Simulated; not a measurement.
## Computed properties of RbAu

RbAu (CsCl type, Pm-3m), a = 4.096 Å, b = 4.096 Å, c = 4.096 Å, α = 90.00°, β = 90.00°, γ = 90.00°.

Space group Pm-3m (No. 221), CsCl type; conventional cell a = 4.096 Å, b = 4.096 Å, c = 4.096 Å, α = 90.00°, β = 90.00°, γ = 90.00°.

Method: r²SCAN in a plane-wave PAW code. The cell and atoms are relaxed at this level. Other levels are named where they apply.

**Cell and energy**

```
Quantity                                                      Result
-----------------------------------------------------  -------------
Volume per atom                                             34.37 Å³
Density                                                   6.82 g/cm³
Formation energy from the elements (no fitted shifts)  -0.30 eV/atom
```

**Electronic structure**

```
Item                                                                                             Value
--------------------------------------------------------------  --------------------------------------
Band gap                                                                            0.53 eV (indirect)
Valence-band maximum                                                                              at R
Conduction-band minimum                                                    at X (3 equivalent valleys)
Smallest direct gap on the standard path                                                       1.91 eV
Electron effective mass                                         0.13, 0.50, 0.50 mₑ (principal values)
Electron effective mass with spin–orbit coupling                0.13, 0.50, 0.50 mₑ (principal values)
Weight of the conduction-edge state by species (Voronoi cells)                        Au 55 %, Rb 45 %
Hole effective mass                                                                0.18 mₑ (isotropic)
Hole effective mass with spin–orbit coupling                                       0.18 mₑ (isotropic)
Weight of the valence-edge state by species (Voronoi cells)                            Au 94 %, Rb 6 %
HSE06 gap on the r²SCAN cell                                                                   0.30 eV
Gap with spin–orbit coupling                                                                   0.49 eV
Z2 indices of the occupied bands with spin–orbit coupling                                      0;(000)
```

**Mechanics**

```
Property                                                                       Value
--------------------------------------------  --------------------------------------
Bulk modulus (Birch–Murnaghan fit)                                          16.0 GPa
Pressure derivative B′                                                           5.0
Elastic constants (relaxed ions, GPa)             C11 = 25.2, C12 = 11.4, C44 = 10.9
Mechanical stability                          stable (all eigenvalues of C positive)
Hill bulk and shear moduli                                          16.0 and 9.1 GPa
Young's modulus                                                             22.9 GPa
Poisson's ratio                                                                 0.26
Debye temperature from the elastic constants                                   117 K
```

**Dielectric response**

```
Item                                                                     Value
--------------------------------------------------------  --------------------
Electronic dielectric constant ε∞ (DFPT)                                  5.40
Static dielectric constant ε0 (ions relaxed, cell fixed)                  8.46
Born charges (a third of the trace)                       Rb +1.15, Au -1.15 e
```

**Phonons**

```
Property                                                                  Result
--------------------------------------------------  ----------------------------
Highest zone-centre frequency (without LO–TO term)                       8.9 meV
Zone-centre stability                                     no imaginary mode at Γ
Dynamical stability on the path                     stable (no imaginary branch)
Zero-point energy                                                   9.9 meV/atom
Vibrational entropy at 300 K                             61.8 J/(K·mol of atoms)
```

**Charges**

```
Quantity                     Result
-------------  --------------------
Bader charges  Rb +0.78, Au -0.78 e
```

Measured values beside these (the calculation is for a static lattice, so differences also hold thermal and zero-point effects unless the basis says static lattice):

| quantity | measured | r²SCAN | basis and source |
|---|---|---|---|
| gap (eV) | 2.50 | 0.53 (0.49 with spin–orbit coupling); HSE06 0.30 | room temperature; as given in M. J. van Setten, M. Giantomassi, X. Gonze et al., Physical review. B. (2017), arXiv:1709.07349 |

The first step of the workflow began from a Materials Project structure, measured or hypothetical; the Crystallography Open Database files this formula in space group No. 221, but the cells were not matched. Whether it is the stable phase at ambient conditions was not checked. The r²SCAN relaxation kept the symmetry of its start. The references are the lowest solids computed at this level, not always the standard phases. Spin–orbit coupling is left out wherever it is not named.

Potentials: the later of the program's two PAW sets.
